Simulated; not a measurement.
Q: C (diamond, Fd-3m) is relaxed with r²SCAN (plane waves, PAW). What lattice parameters of the conventional cell result?

A: a = 3.560 Å.

Q: Is it a metal or does it have a gap at this level?

A: A gap of 4.36 eV, indirect.

Measured, for comparison: gap (eV) 5.48 [0 K or low temperature; as given in arXiv:1206.3780] against 4.36; a (Å) 3.553 [static lattice; 0 K; as given in Daniel Mejia-Rodriguez, S. B. Trickey, Physical review. B. (2018), arXiv:1807.09216] against 3.560. The calculation is for a static lattice.

Symmetry was held in the r²SCAN relaxation.

Potentials: the later of the program's two PAW sets.
